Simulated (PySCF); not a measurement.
# C₅H₁₃N: geometry, NMR shifts, spin-spin couplings, electronic excitations and core binding energies

Wanted: the NMR shifts, spin-spin couplings, electronic excitations and core binding energies of C₅H₁₃N (`CC(C)N(C)C`), by calculation.

Computed with PySCF 2.14.0, with density-fitted response routines of our own, on a single molecule in the gas phase. Atoms are numbered from 0 throughout.

### Step 1. The molecule as given

19 atoms, charge 0, multiplicity 1; geometry from: MMFF94s.

Bonds of the start (Å): C0–C1 1.53, C1–C2 1.53, C1–N3 1.48, N3–C4 1.46, N3–C5 1.46, C0–H6 1.10, C0–H7 1.09, C0–H8 1.09, C1–H9 1.10, C2–H10 1.09, C2–H11 1.10, C2–H12 1.10, C4–H13 1.10, C4–H14 1.10, C4–H15 1.10, C5–H16 1.09, C5–H17 1.10, C5–H18 1.10.

### Step 2. Optimising the geometry at PBE0-D3(BJ)/def2-SVP

What the job is given:

```
{"job": {"xc": "PBE0", "basis": "def2-SVP", "d3": "d3bj", "grid": 1, "kind": "geom"}, "charge": 0, "multiplicity": 1}
C      0.879021     1.020856     0.980204
C      0.635743    -0.357291     0.352989
C      1.760290    -0.687893    -0.637317
N     -0.684630    -0.542430    -0.282050
C     -1.757412    -0.660473     0.706329
C     -1.028306     0.469555    -1.279641
H      1.844646     1.035446     1.498286
H      0.901500     1.815659     0.227467
H      0.112088     1.268763     1.720233
H      0.725378    -1.102054     1.155662
H      1.840854     0.055547    -1.436783
H      1.603178    -1.670439    -1.096059
H      2.725815    -0.719190    -0.119907
H     -1.540565    -1.459787     1.423628
H     -2.699089    -0.933660     0.216522
H     -1.922145     0.268773     1.261909
H     -0.268862     0.537413    -2.064303
H     -1.165842     1.463691    -0.840811
H     -1.961661     0.197513    -1.786358
```

**Question.** This job is followed by: GIAO PBE0/pcSseg-1 NMR shielding, non-relativistic, gas phase; B3LYP/pcJ-1 indirect spin-spin coupling, non-relativistic, gas phase; TDDFT PBE0/def2-SVPD, vertical, gas phase, core orbitals frozen in the response; GIAO WP04/pcSseg-1 NMR shielding, non-relativistic, gas phase; delta-SCF UKS SCAN, pcX-2 on the ionised atom, pcseg-1 elsewhere, spin-free X2C. Predict these results of the whole session: point group; rotational constants (main isotopes); ¹³C shifts against TMS (PBE0/pcSseg-1, means over atoms taken as alike); ¹H shifts against TMS (PBE0/pcSseg-1, means over atoms taken as alike); ¹⁵N shifts against NH3 (PBE0/pcSseg-1); largest coupling of the table (B3LYP/pcJ-1); lowest singlet (PBE0/def2-SVPD); brightest single state of those computed; lowest triplet; vertical ionisation energy (ΔSCF); C1s binding energies, SCAN/pcX-2; N1s binding energies, SCAN/pcX-2; range of the shift of N3.

The runs gave:

| quantity | value |
| --- | --- |
| point group | C1 |
| rotational constants (main isotopes) | 4.49, 2.70, 2.38 GHz |
| ¹³C shifts against TMS (PBE0/pcSseg-1, means over atoms taken as alike) | 55.1, 39.4, 17.0 ppm |
| ¹H shifts against TMS (PBE0/pcSseg-1, means over atoms taken as alike) | 2.47, 2.14, 0.92 ppm |
| ¹⁵N shifts against NH3 (PBE0/pcSseg-1) | 37.9 ppm |
| measured, and computed on the same scale | C1 δ 55.5, 55.1; C0 δ 18.7, 17.0 ppm |
| largest coupling of the table (B3LYP/pcJ-1) | ¹J(C,H) C4–H13, 137.3 Hz |
| lowest singlet (PBE0/def2-SVPD) | 5.46 eV (227 nm), f = 0.005 |
| brightest single state of those computed | state 10, 8.05 eV, f = 0.037 |
| lowest triplet | 5.36 eV |
| vertical ionisation energy (ΔSCF) | 7.83 eV |
| C1s binding energies, SCAN/pcX-2 | C4 291.13, C1 291.12, C0 290.28 eV |
| N1s binding energies, SCAN/pcX-2 | N3 404.34 eV |
| range of the shift of N3 | 37.9 to 40.8 ppm |

In words: Over 7 steps the energy fell by 0.064 eV; of the close pairs, N3–C4 changed most, 1.463 to 1.437 Å. At PBE0/pcSseg-1: Shielding is most anisotropic at N3 (span 79 ppm, paramagnetic term -96 ppm). 2 measured ¹³C shifts can be compared: mean absolute error 1.1 ppm, mean signed error -1.1 ppm. Vibration, temperature and solvent are missing from the calculation, and it holds one conformer, so part of the miss against the measured shifts is not the functional's. In the run at B3LYP/pcJ-1, the largest coupling of the table is C4–H13 (mean over like pairs), 137.3 Hz, of which the Fermi-contact term gives 135.9 Hz. Couplings across rotatable bonds belong to this one conformer; where others are populated, the observed values are averages. The lowest singlet, at 5.46 eV, is HOMO→LUMO 0.98 and is weak; of the 10 states computed, the strongest absorption comes from state 10 at 8.05 eV (the last computed, so partners may be missing). The lowest triplet lies 0.10 eV below the lowest singlet (triplets in Tamm-Dancoff, singlets in full TDDFT). At PBE0/def2-SVPD, the highest states lie near or above the ionisation energy, where they hang on the basis. C4 (methyl carbon bonded to N) binds its C1s electron 0.86 eV more tightly than C0 (methyl carbon). In ppm, N3 moves most: its shift spreads over 2.8 ppm, from 37.9 (PBE0/pcSseg-1) to 40.8 (WP04/pcSseg-1).

**Sources of the measured values.**

Pretsch, Buehlmann, Badertscher, Structure Determination of Organic Compounds, 4th ed. (2009) reports, for a solution: ¹³C shift of C1 against TMS 55.5 ppm; ¹³C shift of C0, C2 against TMS 18.7 ppm.

Cost: 6 timed runs behind this (inputs of 19 atoms) needed 13 to 52 s of wall time each (median 36 s), on one thread (processor not recorded). Among them: WP04/pcSseg-1 NMR shielding, 13 s; PBE0/pcSseg-1 NMR shielding, 14 s; TDDFT PBE0/def2-SVPD, 39 s; B3LYP/pcJ-1 indirect spin-spin coupling, 44 s; PBE0-D3(BJ)/def2-SVP geometry optimisation, 52 s. Each time covers all that its run computed.
